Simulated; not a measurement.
Input:

Input:
```yaml
crystal:
  lattice:
    - [0.0, 3.1071471206, 3.1071471206]
    - [3.1071471206, 0.0, 3.1071471206]
    - [3.1071471206, 3.1071471206, 0.0]
  atoms:
    - { symbol: Ga, position: [0.0, 0.0, 0.0] }
    - { symbol: Sb, position: [0.25, 0.25, 0.25] }
kpoints:
  mp_grid: { grid: [11, 11, 11] }
  band_path:
    path:
      - [[0.0, 0.0, 0.0], [0.5, 0.0, 0.5], [0.625, 0.25, 0.625]]  # Γ-X-U
      - [[0.375, 0.375, 0.75], [0.0, 0.0, 0.0], [0.5, 0.5, 0.5], [0.5, 0.25, 0.75], [0.5, 0.0, 0.5]]  # K-Γ-L-W-X
    npoints: 18
basis: { xc_grid: 2 }
hamiltonian:
  xc: pbe
  pseudopotentials: { paw: { folder: ./paw }, kind: paw }
scf:
  n_extra_bands: 8
  convergence: { dr2_threshold: 0.0000000001 }
  occupations: { method: gaussian, width: 0.05 }
checkpoint: { write: metal.run }
output:
  forces: true
  stress: true
  eigenvalues: true
  cutoff_correction: 700 eV
  dos:
    e_range: [-15.0, 12.0]
    de: 0.05
    nscf_kmesh: { grid: [17, 17, 17] }
    projected: { site_lists: { cell: [Ga, Sb] } }
```

Output (shortened):

```
Pseudopotential: Ga, paw, valence charge 13
Pseudopotential: Sb, paw, valence charge 15
Functional definition: PBE
Crystal: 2 atoms, lattice volume = 59.995 Å³
Basis set: ecut = 420 eV, 1211 PW (Γ), exchange–correlation on 60×60×60 points (8 copies of the dense FFT grid, shifted against one another)
Bands: 22, of which v1, the nominal top of the filled ones, is band 14 counted from 1 (13 counted from 0)
Symmetry: 24 space group operations
Space group: F-43m (ITA 216), of the structure as read, at distance tolerance 3.9e-5 Å
k-points: 56 of 1331 (time reversal used)
SCF iter   1: F=—  HF=-10267.978639 eV  |F-HF|=—  |Δ(HF+E_count)|=         —  Δρ=3.08e-2  dr2=3.94e-1  ethr=3.10e-3  ⟨swp⟩=6.2  Hψ=6581  notcnv=0  defer=1
preconditioner: auto → none
SCF iter   2: F=—  HF=-10267.933259 eV  |F-HF|=—  |Δ(HF+E_count)|=   4.54e-2  Δρ=1.40e-2  dr2=7.15e-2  ethr=1.41e-3  ⟨swp⟩=2.0  Hψ=1954  notcnv=0  defer=174
SCF iter   3: F=—  HF=-10267.939912 eV  |F-HF|=—  |Δ(HF+E_count)|=   6.65e-3  Δρ=5.94e-3  dr2=2.07e-2  ethr=2.55e-4  ⟨swp⟩=2.2  Hψ=1863  notcnv=0  defer=174
SCF iter   4: F=—  HF=-10267.930019 eV  |F-HF|=—  |Δ(HF+E_count)|=   9.89e-3  Δρ=8.17e-4  dr2=1.79e-4  ethr=7.39e-5  ⟨swp⟩=2.0  Hψ=1837  notcnv=0  defer=174
SCF iter   5: F=—  HF=-10267.930097 eV  |F-HF|=—  |Δ(HF+E_count)|=   7.74e-5  Δρ=3.32e-4  dr2=2.53e-5  ethr=6.38e-7  ⟨swp⟩=2.4  Hψ=1801  notcnv=0  defer=174
SCF iter   6: F=—  HF=-10267.930108 eV  |F-HF|=—  |Δ(HF+E_count)|=   1.17e-5  Δρ=4.05e-5  dr2=6.21e-7  ethr=9.05e-8  ⟨swp⟩=2.0  Hψ=1843  notcnv=0  defer=174
SCF iter   7: F=—  HF=-10267.930107 eV  |F-HF|=—  |Δ(HF+E_count)|=   1.60e-6  Δρ=7.90e-6  dr2=3.54e-8  ethr=2.22e-9  ⟨swp⟩=2.0  Hψ=1897  notcnv=0  defer=174
SCF iter   8: F=—  HF=-10267.930107 eV  |F-HF|=—  |Δ(HF+E_count)|=   8.31e-8  Δρ=1.12e-6  dr2=7.68e-10  ethr=1.26e-10  ⟨swp⟩=2.2  Hψ=1352  notcnv=0  defer=174
SCF iter   9: F=-10267.930107 eV  HF=-10267.930107 eV  |F-HF|=7.28e-12  |Δ(HF+E_count)|=   1.37e-9  Δρ=2.23e-7  dr2=1.52e-11  ethr=1.00e-12  ⟨swp⟩=11.5  Hψ=6812  notcnv=0
SCF 1 converged in 9 iterations: F = -10267.930107 eV  dr2 = 1.52e-11
NSCF: frozen V_eff on 110 k-points
NSCF: frozen V_eff on 165 k-points
SCF converged after 9 iterations
Free energy (F): -10267.930107 eV
Harris-Foulkes:  -10267.930107 eV  (|F-HF|=7.28e-12)
Internal energy: -10267.930049 eV  (E = F + TS)
E sigma→0 (E₀):  -10267.930078 eV
Entropy (-TS):   -0.000058 eV (-0.029 meV/atom)
Estimated correction to a cutoff of 700 eV: -0.002032 eV
Fermi energy:    7.237193 eV
--- Per-component energies (eV) ---
  E_band       = -271.898184
  E_kinetic    = 274.021818
  E_local      = -3440.975307  (includes V_loc(G=0)·N_el)
  E_nonlocal   = 296.799092
  E_hartree    = 1754.190238
  E_xc         = -160.972232
  E_vxc        = -145.207051  (∫ρ·V_xc dr)
  E_paw        = -6535.719221  (= ΣΔE_a)
  E_vpaw       = -764.916952  (= ΣTr[D̂ρ^β])
  E_aug_tail   = -0.000081  (compensation charges beyond the density's cutoff)
  E_ewald      = -2455.274355
  E_smearing   = -0.000058  (= −TS)
  E_closure    = 0.000000  (closes the sum)
  Σ components = -10267.930107   (vs F -10267.930107, Δ=0.00e0)
  [band-id]    e_kinetic+e_local+e_nonlocal+2·e_hartree+e_vxc+e_vpaw+e_augmentation_tail = -271.898006   (vs E_band -271.898184, Δ=1.78e-4)
--- Forces (eV/Å), atoms counted from 1 ---
  atom   1  Ga     0.00000000     0.00000000     0.00000000
  atom   2  Sb     0.00000000     0.00000000     0.00000000
  max |Σ_I F_I| component: 2.23e-16 eV/Å
--- Stress (GPa, compression-positive) ---
       -0.000160       0.000000       0.000000
        0.000000      -0.000160       0.000000
        0.000000       0.000000      -0.000160
  P = ⅓ Tr σ = -0.0002 GPa (-0.002 kbar)
--- Band table (eV; the first three rows and the last of 56) ---
  k-point 0: bands = ["-21.4718", "-21.4718", "-21.4718", "-21.4563", "-21.4563", "-7.6936", "-7.6936", "-7.6936", "-7.6512", "-7.6512", "-3.9384", "6.9345", "7.2220", "7.2220", "7.2220", "10.0206", "10.0206", "10.0206", "12.9909", "15.8735", "15.8735", "16.6882"]
  k-point 1: bands = ["-21.4717", "-21.4716", "-21.4716", "-21.4562", "-21.4562", "-7.6955", "-7.6927", "-7.6927", "-7.6513", "-7.6513", "-3.8582", "5.7095", "7.0894", "7.0894", "7.9798", "10.2060", "10.2060", "10.2882", "13.4495", "15.2940", "15.2940", "16.3439"]
  k-point 2: bands = ["-21.4716", "-21.4711", "-21.4711", "-21.4561", "-21.4561", "-7.7005", "-7.6904", "-7.6904", "-7.6515", "-7.6515", "-3.6239", "4.2846", "6.7986", "6.7986", "8.0772", "10.5976", "10.5976", "11.2502", "14.3045", "14.8335", "14.8335", "16.1079"]
  k-point 55: bands = ["-21.4714", "-21.4697", "-21.4671", "-21.4566", "-21.4547", "-7.7266", "-7.6782", "-7.6741", "-7.6560", "-7.6514", "-1.6800", "0.7876", "3.9683", "4.5315", "10.2543", "11.4340", "11.9908", "12.2659", "16.1491", "17.1992", "18.3158", "19.1871"]
```

Cost: around 21 core-seconds (rough) on shared cores.

The PBE relaxation kept the symmetry of its start. The measured gap is 0.84 eV (E0, Γ; static lattice; as given in arXiv:2302.06325), which this level misses. Scalar-relativistic: spin–orbit coupling is off unless named, which matters more the heavier the elements.

Potentials: the earlier of the program's two PAW sets.

The program is a plane-wave DFT code.
